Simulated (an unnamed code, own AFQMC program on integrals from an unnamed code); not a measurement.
# CHAl (singlet): AFQMC on the coupled-cluster ladder at scale of all distances = 1.530, 6-31G, part 2 of 4

unnamed code, Gaussian basis, and an in-house AFQMC program on its integrals; all values are calculated; 6-31G, frozen cores. The steps go on from the part before.

## 14. Phaseless AFQMC, CISD trial on RHF

It reads the integrals that the CCSD(T) run on this determinant wrote.

Started as:

```console
afqmc ham --method phaseless --trial cisd --walkers 4000 --populations 20 --least-time 60 --time-step 0.005 --steps-per-block 50 --equilibration-blocks 40 --max-blocks 4000 --target-error 0.00034 --factor-cut 1e-05 --seed 6087 --release-times 0.24,0.51,0.99,1.62,2.4 --release-step 0.03 --release-every 3 --taylor-order 6
```

Log:

```text
orbitals 18  electrons 4 4  factors 97 of 297
reference energy -279.97293022 Eh
CCSD correlation -0.13365633 Eh in 28 cycles, weight of the determinant in the CISD state 0.6828
energy of the start -280.106584 Eh
 block  time / (1/Eh)  mean weight  energy / Eh
     1     0.250  1.0000  -280.104857
     2     0.500  1.0000  -280.104348
     3     0.750  0.9998  -280.104403
     4     1.000  1.0000  -280.104875
     5     1.250  1.0000  -280.105296
     6     1.500  1.0000  -280.105836
     7     1.750  0.9999  -280.106427
     8     2.000  1.0002  -280.107091
     9     2.250  1.0000  -280.107246
    10     2.500  1.0000  -280.107571
    11     2.750  0.9998  -280.108032
    13     3.250  0.9999  -280.108655
    15     3.750  1.0001  -280.108763
    17     4.250  0.9999  -280.109639
    19     4.750  1.0000  -280.109627
    21     5.250  1.0000  -280.110427
    23     5.750  1.0000  -280.110386
    25     6.250  1.0000  -280.111112
    27     6.750  1.0000  -280.110875
    29     7.250  1.0001  -280.111584
    31     7.750  0.9998  -280.110729
    33     8.250  1.0002  -280.112608
    35     8.750  1.0000  -280.111814
    37     9.250  1.0002  -280.110491
    39     9.750  1.0001  -280.111439
    41    10.250  0.9999  -280.112289
    43    10.750  1.0000  -280.112694
    45    11.250  0.9999  -280.113082
    47    11.750  0.9998  -280.112832
    49    12.250  1.0001  -280.113981
    51    12.750  0.9998  -280.112827
    53    13.250  1.0001  -280.114125
    55    13.750  1.0002  -280.114948
    57    14.250  1.0001  -280.113877
    59    14.750  1.0000  -280.113463
    61    15.250  1.0000  -280.113378
    63    15.750  1.0001  -280.114006
    65    16.250  1.0000  -280.113964
    67    16.750  0.9998  -280.113170
    69    17.250  0.9999  -280.113900
    71    17.750  0.9999  -280.113208
    73    18.250  0.9999  -280.112559
    75    18.750  0.9997  -280.113150
    77    19.250  1.0001  -280.114317
    79    19.750  1.0002  -280.113665
    81    20.250  1.0005  -280.115001
    83    20.750  0.9999  -280.114724
    85    21.250  1.0002  -280.113955
    87    21.750  1.0001  -280.114134
    89    22.250  0.9997  -280.112795
error from the spread of 20 populations
released: time / (1/Eh)  energy / Eh  error  mean overlap
  0.24  -280.114180  0.000297  0.9982
  0.51  -280.114743  0.000271  0.9952
  0.99  -280.115109  0.000299  0.9970
  1.62  -280.115987  0.000337  0.9936
  2.40  -280.116670  0.000442  0.9961
energy -280.113594 +/- 0.000307 Eh
```

Hardware: 1 × NVIDIA H100 80GB HBM3 with 2 threads of AMD EPYC 7R13 (Zen 3), shared host.

Energy -7622.2792 ± 0.0084 eV. Caveats: constraint bias not in the error; large difference.

## 15. Phaseless AFQMC, CISD trial on RHF (settings varied)

It reads the integrals that the CCSD(T) run on this determinant wrote.

Started as:

```console
afqmc ham --method phaseless --trial cisd --walkers 80 --populations 1 --least-time 40 --time-step 0.01 --steps-per-block 50 --equilibration-blocks 6 --max-blocks 40 --target-error 0.00136 --factor-cut 1e-06 --seed 6790 --taylor-order 6
```

Log:

```text
orbitals 18  electrons 4 4  factors 109 of 297
reference energy -279.97293022 Eh
CCSD correlation -0.13365627 Eh in 28 cycles, weight of the determinant in the CISD state 0.6828
energy of the start -280.106584 Eh
 block  time / (1/Eh)  mean weight  energy / Eh
     1     0.500  0.9984  -280.104378
     2     1.000  0.9994  -280.104358
     3     1.500  1.0013  -280.105458
     4     2.000  0.9992  -280.105933
     5     2.500  1.0010  -280.108729
     6     3.000  0.9974  -280.109910
     7     3.500  0.9994  -280.110477
     8     4.000  1.0009  -280.110556
     9     4.500  1.0000  -280.112788
    10     5.000  1.0011  -280.107657
    11     5.500  1.0000  -280.108105
    12     6.000  1.0020  -280.116522
    13     6.500  0.9985  -280.111944
    14     7.000  1.0008  -280.111000
    15     7.500  0.9999  -280.113331
    16     8.000  0.9998  -280.115390
    17     8.500  0.9985  -280.112399
    18     9.000  0.9984  -280.113752
    19     9.500  1.0019  -280.118384
    20    10.000  0.9963  -280.103633
    21    10.500  1.0013  -280.119395
    22    11.000  0.9987  -280.115806
    23    11.500  1.0028  -280.117520
    24    12.000  1.0012  -280.109918
    25    12.500  0.9997  -280.114149
    26    13.000  0.9900  -280.110851
    27    13.500  0.9973  -280.114555
    28    14.000  0.9975  -280.116979
    29    14.500  0.9994  -280.119583
    30    15.000  1.0014  -280.121849
    31    15.500  1.0014  -280.116480
    32    16.000  0.9995  -280.117736
    33    16.500  1.0002  -280.113171
    34    17.000  1.0011  -280.109497
    35    17.500  1.0024  -280.112708
    36    18.000  1.0001  -280.108076
    37    18.500  1.0015  -280.112417
    38    19.000  1.0046  -280.120310
    39    19.500  1.0001  -280.125308
    40    20.000  1.0018  -280.115742
    41    20.500  0.9994  -280.110071
    42    21.000  0.9929  -280.113455
    43    21.500  1.0034  -280.111540
    44    22.000  0.9992  -280.110536
    45    22.500  1.0027  -280.105897
    46    23.000  1.0022  -280.114598
blocks merged  error / Eh  count
     1  0.000703  40
     2  0.000746  20
     4  0.000755  10
energy -280.113604 +/- 0.000746 Eh
```

Energy -7622.2795 ± 0.0203 eV. The run doesn't count as converged. Caveats: constraint bias not in the error; error not settled; large difference.

## 16. Phaseless AFQMC, CID trial on RHF (settings varied)

It reads the integrals that the CCSD(T) run on this determinant wrote.

Started as:

```console
afqmc ham --method phaseless --trial cid --walkers 10 --populations 1 --least-time 40 --time-step 0.0025 --steps-per-block 5 --equilibration-blocks 240 --max-blocks 1600 --target-error 0.00136 --factor-cut 1e-05 --seed 3374 --release-times 0.5,1,2 --release-step 0.1 --release-every 80 --taylor-order 6
```

Log:

```text
orbitals 18  electrons 4 4  factors 97 of 297
reference energy -279.97293022 Eh
CCSD correlation -0.13365633 Eh in 28 cycles, weight of the determinant in the CISD state 0.6828
energy of the start -280.106473 Eh
 block  time / (1/Eh)  mean weight  energy / Eh
     1     0.013  1.0000  -280.106220
     2     0.025  0.9995  -280.105882
     3     0.037  1.0003  -280.105794
     4     0.050  1.0001  -280.105601
     5     0.062  1.0013  -280.105799
     6     0.075  1.0012  -280.105683
     7     0.088  0.9993  -280.105944
     8     0.100  0.9995  -280.105875
     9     0.112  1.0004  -280.105939
    10     0.125  0.9999  -280.105482
    47     0.588  0.9999  -280.105232
    93     1.163  1.0004  -280.102726
   139     1.738  1.0003  -280.106087
   185     2.312  1.0009  -280.105916
   231     2.888  0.9996  -280.107108
   277     3.462  0.9998  -280.106549
   323     4.037  0.9989  -280.103062
   369     4.612  0.9991  -280.115871
   415     5.188  0.9984  -280.144076
   461     5.763  0.9999  -280.135180
   507     6.338  1.0004  -280.102938
   553     6.913  0.9997  -280.102018
   599     7.488  0.9993  -280.115427
   645     8.062  0.9998  -280.121018
   691     8.637  1.0016  -280.120377
   737     9.213  0.9996  -280.117644
   783     9.787  1.0001  -280.120105
   829    10.363  0.9991  -280.130524
   875    10.938  1.0008  -280.127505
   921    11.513  1.0007  -280.125455
   967    12.088  1.0001  -280.149201
  1013    12.663  0.9999  -280.141077
  1059    13.238  0.9986  -280.115221
  1105    13.812  1.0009  -280.127146
  1151    14.387  1.0018  -280.107146
  1197    14.963  1.0001  -280.112438
  1243    15.537  1.0006  -280.108969
  1289    16.113  1.0017  -280.098672
  1335    16.688  1.0014  -280.091192
  1381    17.262  1.0004  -280.115571
  1427    17.837  1.0009  -280.089107
  1473    18.413  1.0004  -280.112036
  1519    18.988  1.0003  -280.125353
  1565    19.562  1.0007  -280.135311
  1611    20.137  0.9995  -280.136809
  1657    20.712  1.0008  -280.109923
  1703    21.288  0.9999  -280.116467
  1749    21.863  1.0008  -280.123333
  1795    22.438  1.0013  -280.137254
blocks merged  error / Eh  count
     1  0.000365  1600
     2  0.000512  800
     4  0.000716  400
     8  0.000998  200
    16  0.001373  100
    32  0.001865  50
    64  0.002443  25
   128  0.002930  12
released: time / (1/Eh)  energy / Eh  error  mean overlap
  0.50  -280.122631  0.006040  0.9917
  1.00  -280.117380  0.007429  0.9286
  2.00  -280.118237  0.006809  0.8488
energy -280.117651 +/- 0.002443 Eh
```

Energy -7622.3896 ± 0.0665 eV. The run doesn't count as converged. Caveats: constraint bias not in the error; error not settled; error above the target; large difference.

## 17. UHF

Input file in.yaml:

```yaml
crystal:
  periodic: [false, false, false]
  atoms:
    - {symbol: Al, position_ang: [0.000000, 0.000000, 0.169533]}
    - {symbol: C, position_ang: [0.000000, 0.000000, -2.773466]}
    - {symbol: H, position_ang: [0.000000, 0.000000, 2.603933]}
basis:
  gaussian: {orbitals: 6-31G}
magnetization: {spin_polarized: true, initial_magnetization: 0}
hamiltonian: {xc: hf}
output: {orbitals: {seedname: orbitals}}
```

Started as:

```console
dft run in.yaml --threads 1 --pin off --events-out ev --progress --plain --max-ram 15360MiB --backend cuda --devices 0, --max-vram 18GiB
```

Log, cut to the lines that bear on the results:

```text
Functional definition: HF
  name "HF"
  cite "Fock, Z. Phys. 61, 126 (1930) doi:10.1007/BF01340294"
  parent pbe
[...]
297 factors; integrals over basis functions are off by at most 1.4e-4 eV
[...]
mean field -7620.18139540 eV, -280.0365011364 hartree, gradient 1.0e-6 eV, S^2 2.043806; 13 other end points of the search recorded, 0 dependent functions left out
reference -7620.18139540 eV, -280.0365011364 hartree; 10, 10 occupied and 14, 14 virtual orbitals, 297 factors
Total energy: -7620.18139540 eV, -280.0365011364 hartree
```

It took 2.1 s on 1 × NVIDIA H100 80GB HBM3 with 1 thread of AMD EPYC 7R13 (Zen 3), shared host; peak host memory 1.5 GiB.

From the report: ⟨S²⟩ of the determinant 2.044 (pure singlet: 0.00). The determinant is far from a pure spin state, so its energy mixes those of several spin states (harmless only where they are near-degenerate, as at dissociation).

## 18. CCSD(T) on UHF

in.yaml, as its differences from that of step 17:

```diff
@@ -9,3 +9,2 @@
 magnetization: {spin_polarized: true, initial_magnetization: 0}
-hamiltonian: {xc: hf}
-output: {orbitals: {seedname: orbitals}}
+correlation: {method: ccsd_t, electrons: outside_noble_gas, hamiltonian_folder: ham}
```

The command is unchanged.

Log:

```text
Functional definition: HF
  name "HF"
  cite "Fock, Z. Phys. 61, 126 (1930) doi:10.1007/BF01340294"
  parent pbe
  exchange = exact_x
  correlation = 0
297 factors; integrals over basis functions are off by at most 1.4e-4 eV
mean field evaluation 1: about -7617.2429 eV, gradient 7.4e0 eV
mean field evaluation 2: about -7617.2526 eV, gradient 7.4e0 eV
mean field evaluation 4: about -7618.3892 eV, gradient 1.3e0 eV
mean field evaluation 8: about -7618.4515 eV, gradient 2.6e-4 eV
mean field evaluation 16: about -7618.6706 eV, gradient 1.4e0 eV
mean field evaluation 32: about -7620.1127 eV, gradient 6.6e-3 eV
mean field evaluation 64: about -7619.9272 eV, gradient 4.6e-1 eV
mean field evaluation 96: about -7620.0263 eV, gradient 3.4e-1 eV
mean field evaluation 128: about -7618.7457 eV, gradient 3.0e0 eV
mean field evaluation 160: about -7620.1046 eV, gradient 4.6e-4 eV
mean field evaluation 192: about -7615.2758 eV, gradient 1.7e1 eV
mean field evaluation 224: about -7620.1817 eV, gradient 5.9e-2 eV
mean field evaluation 256: about -7617.9911 eV, gradient 4.2e0 eV
mean field evaluation 288: about -7620.1572 eV, gradient 4.7e-1 eV
mean field evaluation 320: about -7618.7864 eV, gradient 1.1e0 eV
mean field evaluation 352: about -7620.1122 eV, gradient 1.3e-1 eV
mean field evaluation 384: about -7618.6882 eV, gradient 4.0e0 eV
mean field evaluation 416: about -7619.5459 eV, gradient 1.2e0 eV
mean field evaluation 448: about -7618.2671 eV, gradient 5.6e-3 eV
mean field evaluation 480: about -7619.0595 eV, gradient 1.9e0 eV
mean field evaluation 512: about -7620.1814 eV, gradient 5.3e-4 eV
mean field evaluation 544: about -7618.2691 eV, gradient 3.8e-1 eV
mean field evaluation 576: about -7618.4430 eV, gradient 4.7e-1 eV
mean field evaluation 608: about -7620.1127 eV, gradient 2.3e-3 eV
mean field evaluation 640: about -7619.6878 eV, gradient 6.8e-1 eV
mean field evaluation 672: about -7619.5312 eV, gradient 6.2e-1 eV
mean field evaluation 704: about -7619.3849 eV, gradient 4.3e0 eV
mean field evaluation 736: about -7619.1948 eV, gradient 1.4e0 eV
mean field evaluation 768: about -7617.7041 eV, gradient 1.8e-2 eV
mean field evaluation 800: about -7620.1119 eV, gradient 1.2e-1 eV
mean field evaluation 832: about -7619.0457 eV, gradient 1.6e-3 eV
mean field evaluation 864: about -7619.3000 eV, gradient 6.0e-4 eV
mean field evaluation 896: about -7619.0521 eV, gradient 2.0e0 eV
mean field evaluation 928: about -7618.9825 eV, gradient 2.4e0 eV
mean field evaluation 960: about -7617.8551 eV, gradient 5.1e-1 eV
mean field evaluation 992: about -7617.7962 eV, gradient 2.9e-1 eV
mean field evaluation 1024: about -7617.8002 eV, gradient 2.8e-1 eV
mean field evaluation 1056: about -7618.1070 eV, gradient 2.6e0 eV
mean field evaluation 1088: about -7617.8013 eV, gradient 2.1e-1 eV
mean field evaluation 1120: about -7617.7997 eV, gradient 8.3e-1 eV
mean field evaluation 1152: about -7617.8025 eV, gradient 2.7e-1 eV
mean field evaluation 1184: about -7617.5147 eV, gradient 1.5e0 eV
mean field evaluation 1216: about -7616.0213 eV, gradient 6.7e0 eV
mean field evaluation 1248: about -7619.8119 eV, gradient 8.7e-4 eV
mean field evaluation 1280: about -7619.3000 eV, gradient 1.3e-3 eV
mean field evaluation 1312: about -7618.3885 eV, gradient 1.3e0 eV
mean field evaluation 1344: about -7618.9673 eV, gradient 4.3e-2 eV
mean field evaluation 1376: about -7619.9589 eV, gradient 5.9e-2 eV
mean field evaluation 1408: about -7620.1814 eV, gradient 3.5e-2 eV
mean field evaluation 1440: about -7619.0456 eV, gradient 3.5e-2 eV
mean field evaluation 1472: about -7619.0806 eV, gradient 7.1e-3 eV
mean field evaluation 1504: about -7619.0810 eV, gradient 2.8e0 eV
mean field evaluation 1536: about -7617.2673 eV, gradient 1.5e0 eV
mean field evaluation 1568: about -7616.6082 eV, gradient 9.0e0 eV
mean field evaluation 1600: about -7619.8119 eV, gradient 9.7e-3 eV
mean field evaluation 1632: about -7620.1814 eV, gradient 5.8e-3 eV
mean field evaluation 1664: about -7618.8111 eV, gradient 3.4e-4 eV
mean field evaluation 1696: about -7619.9261 eV, gradient 6.5e-1 eV
mean field evaluation 1728: about -7617.2577 eV, gradient 7.2e0 eV
mean field evaluation 1760: about -7614.4891 eV, gradient 1.5e1 eV
mean field evaluation 1792: about -7613.3356 eV, gradient 1.6e1 eV
mean field evaluation 1824: about -7619.1817 eV, gradient 3.0e0 eV
mean field evaluation 1856: about -7618.9674 eV, gradient 5.4e-4 eV
mean field -7620.18139540 eV, -280.0365011364 hartree, gradient 1.2e-6 eV, S^2 2.043806; 37 other end points of the search recorded, 0 dependent functions left out
determinant -7620.18139540 eV, -280.0365011364 hartree, with singles and doubles -7622.33434880 eV, -280.1156207146 hartree
determinant -7620.11269005 eV, -280.0339762616 hartree, with singles and doubles -7623.10452655 eV, -280.1439242250 hartree
determinant -7620.10458672 eV, -280.0336784695 hartree, with singles and doubles -7622.14603548 eV, -280.1087003277 hartree
determinant -7619.99943358 eV, -280.0298141631 hartree, with singles and doubles -7623.08019891 eV, -280.1430302007 hartree
determinant -7619.95941920 eV, -280.0283436617 hartree, with singles and doubles -7621.95614406 eV, -280.1017219468 hartree
determinant -7619.81185882 eV, -280.0229209177 hartree, with singles and doubles -7622.69657229 eV, -280.1289321824 hartree
determinant -7619.43831868 eV, -280.0091935707 hartree, with singles and doubles -7622.52339300 eV, -280.1225679609 hartree
determinant -7619.34424852 eV, -280.0057365560 hartree, with singles and doubles -7622.10360816 eV, -280.1071411523 hartree
determinant -7619.30003731 eV, -280.0041118240 hartree, with singles and doubles -7621.81667899 eV, -280.0965967001 hartree
determinant -7619.25006072 eV, -280.0022752184 hartree, with singles and doubles -7621.72240218 eV, -280.0931320911 hartree
determinant -7619.14679441 eV, -279.9984802513 hartree, with singles and doubles -7622.24371729 eV, -280.1122900682 hartree
determinant -7619.08059285 eV, -279.9960473888 hartree, with singles and doubles -7621.36577845 eV, -280.0800264107 hartree
determinant -7619.04571876 eV, -279.9947657897 hartree, with singles and doubles -7621.82232738 eV, -280.0968042745 hartree
determinant -7618.96740302 eV, -279.9918877393 hartree, with singles and doubles -7621.15912661 eV, -280.0724320957 hartree
determinant -7618.91543125 eV, -279.9899778121 hartree, with singles and doubles -7621.92275544 eV, -280.1004949377 hartree
determinant -7618.82499089 eV, -279.9866541902 hartree, with singles and doubles -7622.29705603 eV, -280.1142502306 hartree
determinant -7618.81114236 eV, -279.9861452662 hartree, with singles and doubles -7621.03781771 eV, -280.0679740760 hartree
determinant -7618.45154272 eV, -279.9729302229 hartree, with singles and doubles -7621.97934850 eV, -280.1025746940 hartree
determinant -7618.26705753 eV, -279.9661505173 hartree, with singles and doubles -7621.71157028 eV, -280.0927340263 hartree
determinant -7617.70432624 eV, -279.9454705240 hartree, with singles and doubles -7621.01318393 eV, -280.0670688011 hartree
determinant -7617.59195545 eV, -279.9413409734 hartree, with singles and doubles -7620.21091730 eV, -280.0375860462 hartree
determinant -7617.33279878 eV, -279.9318171417 hartree, with singles and doubles -7619.85669355 eV, -280.0245685635 hartree
determinant -7620.18139540 eV, -280.0365011364 hartree, with singles and doubles -7622.51711515 eV, -280.1223372542 hartree
determinant -7620.11269005 eV, -280.0339762616 hartree, with singles and doubles -7623.43681145 eV, -280.1561354696 hartree
determinant -7619.99943358 eV, -280.0298141631 hartree, with singles and doubles -7623.46666875 eV, -280.1572327052 hartree
determinant -7619.81185882 eV, -280.0229209177 hartree, with singles and doubles -7622.85581564 eV, -280.1347842676 hartree
6 core orbitals not correlated: weight in the atoms' cores, before any rotation towards them, 1.000 or more for the frozen orbitals, at most 0.000 for the correlated occupied ones
reference -7619.99943359 eV, -280.0298141632 hartree; 4, 4 occupied and 14, 14 virtual orbitals, 297 factors
second order -1.80188045 eV of doubles, -0.00000000 eV of singles
cycle   1  -3.46723723 eV  change   -2.1e-6 eV  update   1.1e-5
cycle   2  -3.46723350 eV  change    3.7e-6 eV  update   3.6e-6
perturbative correction -0.24305852 eV, -0.0089322358 hartree
WARN: the results are in doubt because among natural orbitals full CI differs from the method by +1.342 eV
Total energy: -7623.70972560 eV, -280.1661648798 hartree
In doubt: among natural orbitals full CI differs from the method by +1.342 eV
```

It took 9 s on 1 × NVIDIA H100 80GB HBM3 with 1 thread of AMD EPYC 7R13 (Zen 3), shared host; peak host memory 1.5 GiB.

From the report: ⟨S²⟩ of the determinant 1.000 (pure singlet: 0.00); correlation -3.7103 eV; T1 0.043; largest double amplitude 0.65. The determinant is far from a pure spin state, so its energy mixes those of several spin states (harmless only where they are near-degenerate, as at dissociation). The program marks this result as in doubt; its last lines say why.

This run also writes the integrals to the folder ham.

## 19. Full CI

Input file in.yaml:

```yaml
hamiltonian:
  integrals:
    folder: ../ham
correlation: {method: fci}
```

Same command.

Log:

```text
Functional definition: HF
  name "HF"
  cite "Fock, Z. Phys. 61, 126 (1930) doi:10.1007/BF01340294"
  parent pbe
  exchange = exact_x
  correlation = 0
reference -7618.42807726 eV, -279.9720678834 hartree; 4, 4 occupied and 14, 14 virtual orbitals, 297 factors
state -7622.66891551 eV, -280.1279158146 hartree
Total energy: -7622.66891551 eV, -280.1279158146 hartree
```

Wall time 3.6 s (1 × NVIDIA H100 80GB HBM3 with 1 thread of AMD EPYC 7R13 (Zen 3), shared host); peak host memory 1.5 GiB.

From the report: 2,341,648 determinants.

[end of part 2 of 4]
